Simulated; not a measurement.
## Pt: computed property card

Pt:
```yaml
crystal:
  lattice:
    - [0.00000, 1.96997, 1.96997]
    - [1.96997, 0.00000, 1.96997]
    - [1.96997, 1.96997, 0.00000]
  atoms:
    - { symbol: Pt, position: [0.00000, 0.00000, 0.00000] }
```

Space group Fm-3m (No. 225), fcc (Cu type); conventional cell a = b = c = 3.940 Å, α = β = γ = 90.00°.

Method: plane-wave PAW r²SCAN. Geometry: relaxed at this level of theory. Other levels are named where they apply.

**Cell and energy**

| Quantity | Value |
|---|---|
| Volume per atom | 15.29 Å³ |
| Density | 21.19 g/cm³ |

**Electronic structure**

| Property | Result |
|---|---|
| Electronic character | metallic (no gap) |
| Density of states at the Fermi level | 2.0 states/eV per atom (mean over ±0.08 eV) |
| Gap with spin–orbit coupling | none (metallic) |

**Mechanics**

| Item | Value |
|---|---|
| Bulk modulus (Birch–Murnaghan fit) | 271 GPa |
| Pressure derivative B′ | 5.5 |
| Elastic constants (relaxed ions, GPa) | C11 = 334, C12 = 240, C44 = 72.2 |
| Mechanical stability | stable (all eigenvalues of C positive) |
| Hill bulk and shear moduli | 272 and 60.6 GPa |
| Young's modulus | 169 GPa |
| Poisson's ratio | 0.40 |
| Debye temperature from the elastic constants | 230 K |

Measured values beside these (the calculation is for a static lattice, so differences also hold thermal and zero-point effects unless the basis says static lattice):

```tsv
quantity	measured	r²SCAN	basis and source
a (Å)	3.913	3.940	static lattice; 0 K; static lattice: zero-point anharmonic expansion removed; as given in Daniel Mejia-Rodriguez, S. B. Trickey, Physical review. B. (2018), arXiv:1807.09216
B₀ (GPa)	289	271	static lattice; 0 K; corrected for temperature and zero-point phonon effects; as given in H. Levämäki, M. P. J. Punkkinen, K. Kokko et al., Physical Review B (2014), arXiv:1402.3671
C11 (GPa)	358	334	0 K or low temperature; 0 K; low-temperature values given for 0 K; zero-point effects included; as given in Changle Li, Song Lu, Levente Vitos, Scripta Materialia (2021), arXiv:2102.01972
C12 (GPa)	254	240	0 K or low temperature; 0 K; low-temperature values given for 0 K; zero-point effects included; as given in Changle Li, Song Lu, Levente Vitos, Scripta Materialia (2021), arXiv:2102.01972
C44 (GPa)	77.4	72.2	0 K or low temperature; 0 K; low-temperature values given for 0 K; zero-point effects included; as given in Changle Li, Song Lu, Levente Vitos, Scripta Materialia (2021), arXiv:2102.01972
```

The cell was relaxed with r²SCAN under the symmetry of its start. The run is not spin-polarised. As this level gives no gap, shear constants depend on the k-mesh and smearing (Fermi–Dirac, 0.1 eV here). On the denser mesh and wider smearing of the elastic run this cell carries a stress of 0.3 GPa. Spin–orbit coupling is left out wherever it is not named.

Potentials: the earlier of the program's two PAW sets. The files were generated under PBE; for other functionals the program regenerates the frozen cores, and for LDA and PBEsol the local potential too.
